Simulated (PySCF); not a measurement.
# N2O (nitrous oxide): levels of theory compared

Wanted: a comparison of 6 runs (B2PLYP/STO-6G, M06-2X/STO-6G, PBE/STO-6G, SVWN5/STO-6G, wB97X-V/STO-6G, NEVPT2(2,2)/STO-6G) of N2O (nitrous oxide). The job is set up through a Python script.

The calculation is run with PySCF 2.14.0.

3 further runs of the same task are left out: 1 that didn't finish, 2 set aside as unsound or not needed.

## (1) The system as given

N2O has 3 atoms, charge 0, and is taken as a singlet. As SMILES, `N#[N+][O-]`. One bond was lengthened or shortened from a relaxed shape.

Bond lengths: N1–N2 1.118 Å, N2–O3 1.409 Å. Angles: N1–N2–O3 180.0°.

## (2) The energy at B2PLYP/STO-6G (run 1)

Input file job.py:

```python
from pyscf import gto, dft, mp

system = gto.Mole()
system.atom = '''
N     -1.166745     2.283146    -0.382868
N     -0.215646     0.422144    -0.070874
O      0.982847    -1.923363     0.322576
'''
system.unit = 'bohr'
system.max_memory = 1860
system.charge = 0
system.spin = 0
system.basis = 'sto-6g'
system.verbose = 3
system.build()

ks = dft.RKS(system)
ks.xc = '0.53*HF + 0.47*B88, 0.73*LYP'
ks.grids.level = 5
ks.conv_tol = 1e-10
ks.kernel()
if not ks.converged:
    ks = ks.newton().run(ks.mo_coeff, ks.mo_occ)

pt = mp.MP2(ks, frozen=3).run()
e_tot = ks.e_tot + 0.27 * pt.e_corr
print('PT2 part  %.8f' % (0.27 * pt.e_corr))
print('Final energy', e_tot)
```

Command:

```bash
$ OMP_NUM_THREADS=1 python job.py
```

Output:

```text
converged SCF energy = -183.568771183137
E(RMP2) = -183.904550272806  E_corr = -0.335779089669515
E(SCS-RMP2) = -183.891478488026  E_corr = -0.322707304889222
PT2 part  -0.09066035
Final energy -183.65943153734733
```

It took 1.3 s on 1 thread of AMD EPYC 9R45 (Zen 5), shared host; peak memory 0.18 GiB.

## (3) The energy at M06-2X/STO-6G (run 2)

Input file input.py:

```python
from pyscf import gto, dft

mol = gto.M(
    atom=[
    ('N', (-0.617415, 1.208189, -0.202605)),
    ('N', (-0.114115, 0.223389, -0.037505)),
    ('O', (0.520100, -1.017800, 0.170700)),
],
    verbose=4,
    basis='sto-6g',
    charge=0,
    max_memory=1860,
)

mf = dft.RKS(mol)
mf.xc = 'm06-2x'
mf.grids.level = 5
mf.conv_tol = 1e-10
mf.kernel()
if not mf.converged:
    mf = mf.newton().run(mf.mo_coeff, mf.mo_occ)

etot = mf.e_tot
print('E(%s) = %.9f' % ('M06-2X', etot))
```

Command:

```bash
$ OMP_NUM_THREADS=1 python input.py
```

Output:

```text
PySCF version 2.14.0

[INPUT] num. atoms = 3
[INPUT] num. electrons = 22
[INPUT] charge = 0
[INPUT] spin (= nelec alpha-beta = 2S) = 0
[INPUT] symmetry False subgroup None
[INPUT] Mole.unit = angstrom
[INPUT] Symbol           X                Y                Z      unit          X                Y                Z       unit  Magmom
[INPUT]  1 N     -0.617415000000   1.208189000000  -0.202605000000 AA   -1.166745255198   2.283146316712  -0.382867961468 Bohr   0.0
[INPUT]  2 N     -0.114115000000   0.223389000000  -0.037505000000 AA   -0.215646096705   0.422144029240  -0.070874178302 Bohr   0.0
[INPUT]  3 O      0.520100000000  -1.017800000000   0.170700000000 AA    0.982846557386  -1.923363249582   0.322576249463 Bohr   0.0

nuclear repulsion = 55.9404390031563
number of shells = 9
number of NR pGTOs = 90
number of NR cGTOs = 15
basis = sto-6g
ecp = {}

******** <class 'pyscf.dft.rks.RKS'> ********
method = RKS
initial guess = minao
damping factor = 0
level_shift factor = 0
DIIS = <class 'pyscf.scf.diis.CDIIS'>
diis_start_cycle = 1
diis_space = 8
diis_damp = 0
SCF conv_tol = 1e-10
SCF conv_tol_grad = None
SCF max_cycles = 50
direct_scf = True
direct_scf_tol = 1e-13
XC library pyscf.dft.libxc version 7.0.0
    S. Lehtola, C. Steigemann, M. J.T. Oliveira, and M. A.L. Marques.,  SoftwareX 7, 1–5 (2018)
XC functionals = m06-2x
    Y. Zhao and D. G. Truhlar.,  Theor. Chem. Acc. 120, 215 (2008)
    Y. Zhao and D. G. Truhlar.,  Theor. Chem. Acc. 120, 215 (2008)
radial grids:
    Treutler-Ahlrichs [JCP 102, 346 (1995); DOI:10.1063/1.469408] (M4) radial grids

becke partition: Becke, JCP 88, 2547 (1988); DOI:10.1063/1.454033
pruning grids: <function nwchem_prune>
grids dens level: 5
symmetrized grids: False
atomic radii adjust function: <function treutler_atomic_radii_adjust>
small_rho_cutoff = 0
Set gradient conv threshold to 1e-05
Initial guess from minao.
tot grids = 127208
init E= -184.241072770107
  HOMO = -0.295560068893869  LUMO = 0.05695964054795  gap/eV = 9.59255
cycle= 1 E= -183.627775272876  delta_E= 0.613  |g|= 0.746  |ddm|= 2.89
  HOMO = -0.167186835162317  LUMO = 0.0534872961864794  gap/eV = 6.00485
cycle= 2 E= -181.66083974381  delta_E= 1.97  |g|= 2.83  |ddm|= 3.34
  HOMO = -0.262251503349648  LUMO = 0.0713304014877239  gap/eV = 9.07723
cycle= 3 E= -183.73068021651  delta_E= -2.07  |g|= 0.583  |ddm|= 2.78
  HOMO = -0.246161046673949  LUMO = 0.0743161991534261  gap/eV = 8.72063
cycle= 4 E= -183.809976689215  delta_E= -0.0793  |g|= 0.135  |ddm|= 0.66
  HOMO = -0.271215590267699  LUMO = 0.0909967681348427  gap/eV = 9.85630
cycle= 5 E= -183.816157825518  delta_E= -0.00618  |g|= 0.00998  |ddm|= 0.182
  HOMO = -0.268961711044194  LUMO = 0.0898689790948671  gap/eV = 9.76428
cycle= 6 E= -183.81620007763  delta_E= -4.23e-05  |g|= 0.00589  |ddm|= 0.0203
  HOMO = -0.267850236305737  LUMO = 0.0893714764666095  gap/eV = 9.72050
cycle= 7 E= -183.8162119404  delta_E= -1.19e-05  |g|= 0.000223  |ddm|= 0.00877
  HOMO = -0.267836594467235  LUMO = 0.0893488500559959  gap/eV = 9.71951
cycle= 8 E= -183.816211962415  delta_E= -2.2e-08  |g|= 3.46e-05  |ddm|= 0.000471
  HOMO = -0.267827127535518  LUMO = 0.0893451200128843  gap/eV = 9.71915
cycle= 9 E= -183.816211963205  delta_E= -7.9e-10  |g|= 4.35e-06  |ddm|= 0.000102
  HOMO = -0.267825819988071  LUMO = 0.0893447355034543  gap/eV = 9.71911
cycle= 10 E= -183.816211963213  delta_E= -8.7e-12  |g|= 3.19e-07  |ddm|= 1.05e-05
  HOMO = -0.2678258049765  LUMO = 0.0893446994450062  gap/eV = 9.71910
Extra cycle  E= -183.816211963213  delta_E= 1.14e-13  |g|= 4.58e-07  |ddm|= 8.28e-07
converged SCF energy = -183.816211963213
E(M06-2X) = -183.816211963
```

It took 1.6 s on 1 thread of AMD EPYC 9R45 (Zen 5), shared host; peak memory 0.18 GiB.

Runs 3 to 5 aren't shown in full; the table further down has their settings and results.

## (4) A single-point energy at NEVPT2(2,2)/STO-6G (run 6)

Input file calc.py:

```python
import numpy
from pyscf import gto, scf, mp, mcscf, mrpt

molecule = gto.M(
    atom=[
    ('N', (-0.617415, 1.208189, -0.202605)),
    ('N', (-0.114115, 0.223389, -0.037505)),
    ('O', (0.520100, -1.017800, 0.170700)),
],
    max_memory=1860,
    verbose=3,
    spin=0,
    basis='sto-6g',
)

hf = molecule.RHF()
hf.conv_tol = 1e-10
hf.kernel()
if not hf.converged:
    hf = hf.newton().run(hf.mo_coeff, hf.mo_occ)

pt = mp.MP2(scf.addons.convert_to_uhf(hf)).run()
noons, natorbs = mcscf.addons.make_natural_orbitals(pt)
print('natural occupations', numpy.round(noons[:40], 4))
cas = mcscf.CASSCF(hf, 2, 2)
cas.fix_spin_(ss=0.0)
cas.natorb = True
cas.kernel(natorbs)
e_pt2 = mrpt.NEVPT(cas).kernel()
e_tot = cas.e_tot + e_pt2
print(f'total energy: {e_tot:.8f} hartree')
```

Command:

```bash
$ OMP_NUM_THREADS=1 python calc.py
```

Output:

```text
converged SCF energy = -182.948905081806
E(UMP2) = -183.16443889821  E_corr = -0.215533816404319
E(SCS-UMP2) = -183.157672921661  E_corr = -0.20876783985451
natural occupations [2.     2.     2.     1.997  1.9952 1.9841 1.9803 1.9803 1.9659 1.9297
 1.9297 0.0926 0.0926 0.0349 0.0178]
CASSCF energy = -182.985661436035
CASCI E = -182.985661436035  E(CI) = -1.66360502765471  S^2 = 0.0000000
Sr    (-1)',   E = -0.00000000000047
Si    (+1)',   E = -0.00000000000066
Sijrs (0)  ,   E = -0.09226147466130
Sijr  (+1) ,   E = -0.02166487482690
Srsi  (-1) ,   E = -0.00013840002116
Srs   (-2) ,   E = -0.00026035969793
Sij   (+2) ,   E = -0.00345386862663
Sir   (0)' ,   E = -0.05124123245429
Nevpt2 Energy = -0.169020210289336
total energy: -183.15468165 hartree
```

Run time: 0.5 s. Hardware: 1 thread of AMD EPYC 9R45 (Zen 5), shared host; peak memory 0.12 GiB.

## (5) All runs side by side

| run | level | frozen core orbitals | nlc grid | energy (Eh) | dipole moment (D) of the reference | HOMO energy (eV) | LUMO energy (eV) | wall time |
| --- | --- | --- | --- | --- | --- | --- | --- | --- |
| 1 | B2PLYP/STO-6G | 3 | – | -183.659432 | 0.35 | -7.26 | 2.82 | 1.3 s |
| 2 | M06-2X/STO-6G | – | – | -183.816212 | 0.21 | -7.29 | 2.43 | 1.6 s |
| 3 | PBE/STO-6G | – | – | -183.725389 | 0.38 | -4.57 | 0.22 | 2 s |
| 4 | SVWN5/STO-6G | – | – | -182.474670 | 0.41 | -4.58 | 0.17 | 1.5 s |
| 5 | wB97X-V/STO-6G | – | 1 | -183.844782 | 0.08 | -8.10 | 3.74 | 8.1 s |
| 6 | NEVPT2(2,2)/STO-6G | – | – | -183.154682 | 0.98 | -9.68 | 5.86 | 0.5 s |

## (6) Summary of results

| quantity | value |
| --- | --- |
| run 6: total energy | -183.15468 Eh |
| run 6: dipole moment (Hartree–Fock density) | 0.98 D |
| run 6: HOMO energy (Hartree–Fock orbitals) | -9.68 eV |
| run 6: LUMO energy (Hartree–Fock orbitals) | 5.86 eV |
| run 6: HOMO–LUMO gap (Hartree–Fock orbitals) | 15.54 eV |

**Reading.** Over runs 1, 2, 3, 4, 5 the dipole moment (its size) runs from 0.08 D (wB97X-V/STO-6G) to 0.41 D (SVWN5/STO-6G). The two dipoles point in opposite directions. Over runs 1, 2, 3, 4, 5 the HOMO–LUMO gap runs from 4.76 eV (SVWN5/STO-6G) to 11.84 eV (wB97X-V/STO-6G). Totals of different functionals can't be ranked against each other. In runs 1, 2, 3, 4, 5, 6 the basis is minimal, so the values are rough. All runs together took 15 s, the longest 8.1 s.
